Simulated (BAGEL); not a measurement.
# C3H9N (trimethylamine) at B3LYP/cc-pVDZ (density fitting with cc-pvqz-jkfit)

Aim: the energy change on altering one bond length of C3H9N (trimethylamine) at B3LYP/cc-pVDZ (density fitting with cc-pvqz-jkfit), from 2 runs. 

Program for the calculation: BAGEL 1.2.2.

**Experimental background.**

NIST CCCBDB quotes, for the gas: dipole moment 0.61 D.

How close the calculation comes is told below.

### 1 The structure to begin with

The species is C3H9N (13 atoms), meant as a singlet with charge 0. SMILES: `CN(C)C`. Geometry: relaxed at PBE0-D4/def2-TZVP.

Bond lengths: C1–N2 1.442 Å, N2–C3 1.442 Å, N2–C4 1.442 Å, C1–H5 1.092 Å, C1–H6 1.093 Å, C1–H7 1.107 Å, C3–H8 1.092 Å, C3–H9 1.107 Å, C3–H10 1.093 Å, C4–H11 1.093 Å, C4–H12 1.092 Å, C4–H13 1.107 Å. Some angles: C1–N2–C3 111.4°, C1–N2–C4 111.4°, C3–N2–C4 111.4°, N2–C1–H5 109.9°, N2–C1–H6 109.9°, N2–C1–H7 112.8°, N2–C3–H8 109.9°, N2–C3–H9 112.8°, N2–C3–H10 109.9°, N2–C4–H11 109.9°.

### 2 A single-point energy at B3LYP/cc-pVDZ (density fitting with cc-pvqz-jkfit)

File input.json:

```json
{ "bagel" : [

{
  "title" : "molecule",
  "basis" : "cc-pvdz.json",
  "df_basis" : "cc-pvqz-jkfit",
  "angstrom" : "true",
  "geometry" : [
    { "atom" : "C", "xyz" : [   -0.522820,    1.005090,   -0.781840 ] },
    { "atom" : "N", "xyz" : [   -0.423100,   -0.035750,    0.211080 ] },
    { "atom" : "C", "xyz" : [    0.540710,    0.298330,    1.230230 ] },
    { "atom" : "C", "xyz" : [   -0.132100,   -1.313070,   -0.391410 ] },
    { "atom" : "H", "xyz" : [   -1.297590,    0.752880,   -1.509620 ] },
    { "atom" : "H", "xyz" : [   -0.798390,    1.949050,   -0.305860 ] },
    { "atom" : "H", "xyz" : [    0.423440,    1.164740,   -1.332900 ] },
    { "atom" : "H", "xyz" : [    0.266300,    1.241860,    1.707720 ] },
    { "atom" : "H", "xyz" : [    1.567650,    0.404010,    0.831750 ] },
    { "atom" : "H", "xyz" : [    0.555960,   -0.478890,    1.997860 ] },
    { "atom" : "H", "xyz" : [   -0.906730,   -1.567240,   -1.118670 ] },
    { "atom" : "H", "xyz" : [   -0.117020,   -2.091720,    0.374760 ] },
    { "atom" : "H", "xyz" : [    0.843690,   -1.329290,   -0.913080 ] }
  ]
},
{
  "title" : "ks",
  "xc_func" : "b3lyp"
},
{
  "title" : "print",
  "file" : "orbitals.molden",
  "orbitals" : "true"
}

]}
```

The basis set cc-pVDZ is read from a file made from the Basis Set Exchange's data (not shown).

The run is started by

```bash
BAGEL_NUM_THREADS=1 BAGEL input.json > input.out
```

Output:

```text
* using 1 threads per process

  ===============================================================
  ===============================================================

  *** Geometry ***

  { "atom" : "C", "xyz" : [     -0.987987,      1.899345,     -1.477463 ] },
  { "atom" : "N", "xyz" : [     -0.799543,     -0.067558,      0.398883 ] },
  { "atom" : "C", "xyz" : [      1.021794,      0.563762,      2.324798 ] },
  { "atom" : "C", "xyz" : [     -0.249633,     -2.481343,     -0.739658 ] },
  { "atom" : "H", "xyz" : [     -2.452090,      1.422737,     -2.852768 ] },
  { "atom" : "H", "xyz" : [     -1.508738,      3.683171,     -0.577992 ] },
  { "atom" : "H", "xyz" : [      0.800186,      2.201040,     -2.518816 ] },
  { "atom" : "H", "xyz" : [      0.503234,      2.346775,      3.227123 ] },
  { "atom" : "H", "xyz" : [      2.962429,      0.763468,      1.571780 ] },
  { "atom" : "H", "xyz" : [      1.050612,     -0.904971,      3.775408 ] },
  { "atom" : "H", "xyz" : [     -1.713471,     -2.961654,     -2.113980 ] },
  { "atom" : "H", "xyz" : [     -0.221136,     -3.952778,      0.708194 ] },
  { "atom" : "H", "xyz" : [      1.594343,     -2.511994,     -1.725471 ] },

  Number of auxiliary basis functions:      883

  Since a DF basis is specified, we compute 2- and 3-index integrals:
    o Being stored without compression. Storage requirement is 0.072 GB

  Number of basis functions:      101
  Number of electrons      :       34

    * METHOD: MOLECULE                             0.83

  *** Kohn-Sham DFT ***

    * Removing 25975 points whose weight is below 1.00e-10
    * Grid points: 167803

  === Nuclear Repulsion ===
   139.2860301424

       - DIIS with orbital gradients will be used.

  === KS iteration (b3lyp / cc-pvdz.json) ===
      0       -139.55890845          0.12646209           0.59
      1       -146.47914367          0.13348832           0.58
      2       -139.68654345          0.19892055           0.58
      3       -170.44027325          0.06871714           0.58
      4       -173.21900208          0.04193081           0.58
      5       -174.14807927          0.02327980           0.60
      6       -174.42046268          0.00848855           0.59
      7       -174.47219913          0.00219692           0.59
      8       -174.47574923          0.00023914           0.58
      9       -174.47578860          0.00007604           0.57
     10       -174.47579207          0.00001508           0.57
     11       -174.47579221          0.00000255           0.59
     12       -174.47579221          0.00000122           0.58
     13       -174.47579221          0.00000004           0.58
     14       -174.47579221          0.00000003           0.59
     15       -174.47579221          0.00000000           0.60
    * SCF iteration converged.

    * Permanent dipole moment:
           (   -0.123323,    -0.010402,     0.061517) a.u.

    * METHOD: KS                                  10.54

    * METHOD: PRINT                                0.02

  ===============================================================
```

It took 12 s on 1 thread of Arm Neoverse V2, shared host; peak memory 0.76 GiB.

### 3 The distorted shape

File job.json:

```json
{ "bagel": [

{
  "title": "molecule",
  "basis": "cc-pvdz.json",
  "df_basis": "cc-pvqz-jkfit",
  "angstrom": true,
  "geometry": [
    { "atom": "C", "xyz": [   -0.481651,    0.863534,   -0.853477 ] },
    { "atom": "N", "xyz": [   -0.381931,   -0.177306,    0.139443 ] },
    { "atom": "C", "xyz": [    0.581879,    0.156774,    1.158593 ] },
    { "atom": "C", "xyz": [   -0.090931,   -1.454626,   -0.463047 ] },
    { "atom": "H", "xyz": [   -1.256421,    0.611324,   -1.581257 ] },
    { "atom": "H", "xyz": [   -0.757221,    1.807494,   -0.377497 ] },
    { "atom": "H", "xyz": [    0.464609,    1.023184,   -1.404537 ] },
    { "atom": "H", "xyz": [    0.266300,    1.241860,    1.707720 ] },
    { "atom": "H", "xyz": [    1.608819,    0.262454,    0.760113 ] },
    { "atom": "H", "xyz": [    0.597129,   -0.620446,    1.926223 ] },
    { "atom": "H", "xyz": [   -0.865561,   -1.708796,   -1.190307 ] },
    { "atom": "H", "xyz": [   -0.075851,   -2.233276,    0.303123 ] },
    { "atom": "H", "xyz": [    0.884859,   -1.470846,   -0.984717 ] }
  ]
},
{
  "title": "ks",
  "xc_func": "b3lyp",
  "charge": 0
},
{
  "title": "print",
  "file": "orbitals.molden",
  "orbitals": true
}

]}
```

The basis set cc-pVDZ is read from a file made from the Basis Set Exchange's data (not shown).

The run is started by

```bash
BAGEL_NUM_THREADS=1 BAGEL job.json > job.out
```

Output:

```text
* using 1 threads per process

  ===============================================================
  ===============================================================

  *** Geometry ***

  { "atom" : "C", "xyz" : [     -0.910188,      1.631843,     -1.612838 ] },
  { "atom" : "N", "xyz" : [     -0.721745,     -0.335060,      0.263509 ] },
  { "atom" : "C", "xyz" : [      1.099592,      0.296260,      2.189423 ] },
  { "atom" : "C", "xyz" : [     -0.171835,     -2.748845,     -0.875032 ] },
  { "atom" : "H", "xyz" : [     -2.374292,      1.155235,     -2.988143 ] },
  { "atom" : "H", "xyz" : [     -1.430940,      3.415669,     -0.713366 ] },
  { "atom" : "H", "xyz" : [      0.877984,      1.933538,     -2.654190 ] },
  { "atom" : "H", "xyz" : [      0.503234,      2.346775,      3.227123 ] },
  { "atom" : "H", "xyz" : [      3.040227,      0.495966,      1.436405 ] },
  { "atom" : "H", "xyz" : [      1.128410,     -1.172473,      3.640034 ] },
  { "atom" : "H", "xyz" : [     -1.635673,     -3.229156,     -2.249354 ] },
  { "atom" : "H", "xyz" : [     -0.143338,     -4.220280,      0.572819 ] },
  { "atom" : "H", "xyz" : [      1.672141,     -2.779496,     -1.860845 ] },

  Number of auxiliary basis functions:      883

  Since a DF basis is specified, we compute 2- and 3-index integrals:
    o Being stored without compression. Storage requirement is 0.072 GB

  Number of basis functions:      101
  Number of electrons      :       34

    * METHOD: MOLECULE                             0.85

  *** Kohn-Sham DFT ***

    * Removing 25750 points whose weight is below 1.00e-10
    * Grid points: 168028

  === Nuclear Repulsion ===
   138.6657306906

       - DIIS with orbital gradients will be used.

  === KS iteration (b3lyp / cc-pvdz.json) ===
      0       -139.51769714          0.12682020           0.63
      1       -146.30144121          0.13194428           0.62
      2       -139.58321496          0.19772644           0.61
      3       -170.14563429          0.07009648           0.62
      4       -173.14770560          0.04285816           0.62
      5       -174.08582856          0.02459613           0.61
      6       -174.39784097          0.00937692           0.61
      7       -174.45957000          0.00277434           0.60
      8       -174.46496578          0.00058668           0.60
      9       -174.46517649          0.00018242           0.61
     10       -174.46519920          0.00002676           0.60
     11       -174.46519960          0.00001034           0.60
     12       -174.46519966          0.00000269           0.60
     13       -174.46519966          0.00000126           0.60
     14       -174.46519966          0.00000040           0.61
     15       -174.46519966          0.00000027           0.60
     16       -174.46519966          0.00000010           0.60
     17       -174.46519966          0.00000003           0.59
     18       -174.46519966          0.00000001           0.60
     19       -174.46519966          0.00000001           0.61
    * SCF iteration converged.

    * Permanent dipole moment:
           (   -0.131216,     0.043437,     0.104427) a.u.

    * METHOD: KS                                  13.33

    * METHOD: PRINT                                0.02

  ===============================================================
```

Run time: 14 s. Hardware: 1 thread of Arm Neoverse V2, shared host; peak memory 0.76 GiB.

### 4 What came out

Level: B3LYP/cc-pVDZ (density fitting with cc-pvqz-jkfit).

| quantity | value |
| --- | --- |
| first shape: total energy | -174.47579 Eh |
| first shape: dipole moment | 0.35 D |
| first shape: HOMO energy | -5.72 eV |
| first shape: LUMO energy | 1.51 eV |
| first shape: HOMO–LUMO gap | 7.23 eV |
| distorted shape: total energy | -174.46520 Eh |
| distorted shape: dipole moment | 0.44 D |
| distorted shape: HOMO energy | -5.76 eV |
| distorted shape: LUMO energy | 1.33 eV |
| distorted shape: HOMO–LUMO gap | 7.09 eV |
| energy change with the C3–H8 bond stretched from 1.092 to 1.256 Å | 0.288 eV |

**Reading.** With the C3–H8 bond stretched from 1.092 to 1.256 Å the energy rises by 0.29 eV (27.8 kJ/mol). The first shape isn't relaxed at this level, so the change isn't measured from a minimum. Experiment gives 0.61 D for the dipole moment (NIST CCCBDB), so the computed value is 0.26 D (42 %) too low.
